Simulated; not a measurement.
# C₃H₅ radical: a spread of methods and bases, part 2 of 2

Gaussian basis; the settings change from run to run. Earlier steps stand in the parts before.

## Step 9: SPW92/6-31G*

This run has atoms shaken by 0.03 Å, a grid of angular degree 23, finite nuclei, relativity set to scalar.

The input, in.yaml:

```yaml
crystal:
  periodic: [false, false, false]
  atoms:
    - {symbol: C, position_ang: [-0.897093, -0.171977, -0.203582]}
    - {symbol: C, position_ang: [-0.014473, 0.786684, 0.290389]}
    - {symbol: C, position_ang: [0.472768, -0.739940, -0.010049]}
    - {symbol: H, position_ang: [-1.593703, -0.198925, -1.118255]}
    - {symbol: H, position_ang: [0.366750, 1.531924, -0.454247]}
    - {symbol: H, position_ang: [-0.056225, 1.107378, 1.326960]}
    - {symbol: H, position_ang: [0.645753, -1.282495, 0.919336]}
    - {symbol: H, position_ang: [1.042267, -0.980929, -0.858122]}
basis:
  gaussian: {orbitals: "6-31G*", final_grid: {core_spheres: 8, valence_spheres: 7, degree: 23}, nuclear_model: gaussian}
magnetization: {spin_polarized: true, initial_magnetization: 1}
hamiltonian: {xc: {name: SPW92}, pseudopotentials: {relativity: scalar}}
output: {forces: true}
```

Started as:

```bash
dft run in.yaml --threads 2 --pin off --events-out ev --progress --plain --max-ram 32768MiB --backend cpu
```

The log of the run:

```text
Functional definition: SPW92
  name "SPW92"
  cite "Dirac, Proc. Camb. Phil. Soc. 26, 376 (1930) doi:10.1017/S0305004100016108"
  cite "Slater, Phys. Rev. 81, 385 (1951) doi:10.1103/PhysRev.81.385"
  cite "Perdew & Wang, Phys. Rev. B 45, 13244 (1992) doi:10.1103/PhysRevB.45.13244"
  exchange = slater_x
  correlation = pw_c
717 factors; their error is unknown
mean field evaluation 1: about -3153.0610 eV, gradient 3.6e1 eV
mean field evaluation 2: about -3145.7437 eV, gradient 5.2e1 eV
mean field evaluation 4: about -3159.7083 eV, gradient 1.2e0 eV
mean field evaluation 8: about -3159.6509 eV, gradient 7.5e-2 eV
mean field evaluation 16: about -3159.6510 eV, gradient 1.7e-5 eV
mean field -3159.65096364 eV, -116.1150312255 hartree, gradient 1.7e-5 eV, S^2 0.752161; 0 other end points of the search recorded, 0 dependent functions left out
the calculation of the forces begins
reference -3159.65097391 eV, -116.1150316030 hartree; 12, 11 occupied and 43, 44 virtual orbitals, 717 factors
Total energy: -3159.65097391 eV, -116.1150316030 hartree
Relativity: scalar
Atom 0 at    -0.897093    -0.171977    -0.203582 Å, force    -1.619062    -2.183757    -1.833694 eV/Å
Atom 1 at    -0.014473     0.786684     0.290389 Å, force     2.087692     0.113629    -1.180627 eV/Å
Atom 2 at     0.472768    -0.739940    -0.010049 Å, force    -2.911368     2.436533     1.863442 eV/Å
Atom 3 at    -1.593703    -0.198925    -1.118255 Å, force     0.983993     0.073428     1.261106 eV/Å
Atom 4 at     0.366750     1.531924    -0.454247 Å, force    -0.157551     0.018879     0.653150 eV/Å
Atom 5 at    -0.056225     1.107378     1.326960 Å, force     0.225646     0.177974     0.499910 eV/Å
Atom 6 at     0.645753    -1.282495     0.919336 Å, force     0.197071    -0.349675     0.089023 eV/Å
Atom 7 at     1.042267    -0.980929    -0.858122 Å, force     1.193580    -0.287012    -1.352310 eV/Å
Dipole moment:     0.089952     0.064299    -0.062660 e Å
```

Wall time 0.82 s (2 threads, shared host).

Largest force 4.229 eV/Å, dipole 0.61 D, ⟨S²⟩ 0.752.

## Step 10: B97M-V/ANO-RCC-VTZP

Set apart from the defaults: charge +1, multiplicity 1, the search for lower states set to full.

The input, in.yaml:

```yaml
crystal:
  periodic: [false, false, false]
  atoms:
    - {symbol: C, position_ang: [-0.922350, -0.237270, -0.208902]}
    - {symbol: C, position_ang: [0.037439, 0.758934, 0.254354]}
    - {symbol: C, position_ang: [0.443585, -0.691156, 0.028681]}
    - {symbol: H, position_ang: [-1.570516, -0.284719, -1.070573]}
    - {symbol: H, position_ang: [0.388644, 1.518561, -0.439036]}
    - {symbol: H, position_ang: [-0.013710, 1.097516, 1.285585]}
    - {symbol: H, position_ang: [0.653196, -1.283791, 0.914989]}
    - {symbol: H, position_ang: [1.075911, -0.935173, -0.820897]}
basis:
  gaussian: {orbitals: ANO-RCC-VTZP}
total_charge: 1
hamiltonian: {xc: {name: B97M-V}}
scf: {lower_state_search: full}
output: {forces: true}
```

Same command.

The log of the run:

```text
Functional definition: B97M-V
  name "B97M-V"
  cite "Mardirossian & Head-Gordon, J. Chem. Phys. 142, 074111 (2015) doi:10.1063/1.4907719"
  cite "Becke, J. Chem. Phys. 107, 8554 (1997) doi:10.1063/1.475007"
  cite "Vydrov & Van Voorhis, J. Chem. Phys. 133, 244103 (2010) doi:10.1063/1.3521275"
  # Of w^i u^j: cxij and so on, Table III.
  parameter cx00 = 1.000
  parameter cx01 = 1.308
  parameter cx02 = 1.901
  parameter cx10 = 0.416
  parameter cx11 = 3.070
  parameter css00 = 1.000
  parameter css02 = -1.855
  parameter css10 = -5.668
  parameter css32 = -20.497
  parameter css42 = -20.364
  parameter cos00 = 1.000
  parameter cos01 = 1.573
  parameter cos03 = -6.298
  parameter cos10 = 2.535
  parameter cos32 = -6.427
  parameter b = 6.0
  parameter c = 0.01
  gx(w, u) = cx00 + cx01*u + cx02*u^2 + (cx10 + cx11*u)*w
  gss(w, u) = css00 + css02*u^2 + css10*w + (css32*w^3 + css42*w^4)*u^2
  gos(w, u) = cos00 + cos01*u + cos03*u^3 + cos10*w + cos32*w^3*u^2
  exchange = spin_sum(e_x_unif_s*gx(b97_w, b97_u_x))
  correlation = spin_sum(e_c_pw_mod_same_spin*gss(b97_w, b97_u_same))
      + integral(e_c_pw_mod_opposite_spin*gos(b97_w_opposite, b97_u_opposite)) + vv10(b, c)
924 factors; their error is unknown
mean field evaluation 1: about -3172.0061 eV, gradient 7.1e1 eV
mean field evaluation 2: about -3142.3238 eV, gradient 1.2e2 eV
mean field evaluation 4: about -3183.4360 eV, gradient 7.9e0 eV
mean field evaluation 8: about -3183.5871 eV, gradient 2.9e-1 eV
mean field evaluation 16: about -3183.5532 eV, gradient 6.3e-4 eV
mean field -3183.55321573 eV, -116.9934227882 hartree, gradient 3.9e-5 eV, S^2 0.000000; 1 other end points of the search recorded, 0 dependent functions left out
the calculation of the forces begins
reference -3183.55327195 eV, -116.9934248543 hartree; 11, 11 occupied and 149, 149 virtual orbitals, 924 factors
Total energy: -3183.55327195 eV, -116.9934248543 hartree
Relativity: scalar
Atom 0 at    -0.922350    -0.237270    -0.208902 Å, force     3.918189     1.403482    -1.967063 eV/Å
Atom 1 at     0.037439     0.758934     0.254354 Å, force    -1.109788    -0.256829     0.690460 eV/Å
Atom 2 at     0.443585    -0.691156     0.028681 Å, force    -1.027897    -0.549669     0.644749 eV/Å
Atom 3 at    -1.570516    -0.284719    -1.070573 Å, force    -0.948142    -0.351650     0.553462 eV/Å
Atom 4 at     0.388644     1.518561    -0.439036 Å, force    -0.778030     0.228048     0.041566 eV/Å
Atom 5 at    -0.013710     1.097516     1.285585 Å, force     0.315134    -0.184182     0.023561 eV/Å
Atom 6 at     0.653196    -1.283791     0.914989 Å, force     0.178716     0.303449     0.099448 eV/Å
Atom 7 at     1.075911    -0.935173    -0.820897 Å, force    -0.548183    -0.592649    -0.086183 eV/Å
Dipole moment:    -0.152236    -0.030966    -0.074972 e Å
```

Wall time 15 s (2 threads, shared host).

Largest force 4.603 eV/Å.

## Step 11: The runs in one table

```
              level  charge  multiplicity               geometry  functions  energy (eV)     time
 revPBE/aug-cc-pVTZ       0             2                relaxed        253    -3190.141    7.5 s
   PBE/x2c-TZVPPall      -1             1                 scaled        163    -3185.822    4.7 s
 wB97X-V/cc-pVTZ-DK       0             2   shaken, point charge        160    -3190.103      7 s
B3LYP5/x2c-TZVPPall      -1             1                 scaled        163    -3189.178     15 s
 wB97X-V/def2-TZVPP       0             4                relaxed        163    -3180.460  2.4 min
B2GP-PLYP/def2-SVPD       0             2  relaxed, point charge        100    -3182.813     14 s
      wB97X/cc-pVDZ      -1             1                relaxed         67    -3187.983    2.1 s
       SPW92/6-31G*       0             2                 shaken         55    -3159.651   0.82 s
B97M-V/ANO-RCC-VTZP       1             1                relaxed        160    -3183.553     15 s
```

## Step 12: What came out

What follows sums up all 2 parts.

```
quantity                        value
    runs                            9
quickest         SPW92/6-31G*, 0.82 s
 slowest  wB97X-V/def2-TZVPP, 2.4 min
```

In words: The runs differ in state or geometry as well as level, so their energies can't be set against each other. Run time spans a factor of 178, from SPW92/6-31G* to wB97X-V/def2-TZVPP. The jobs differ in tasks and options as well as level.
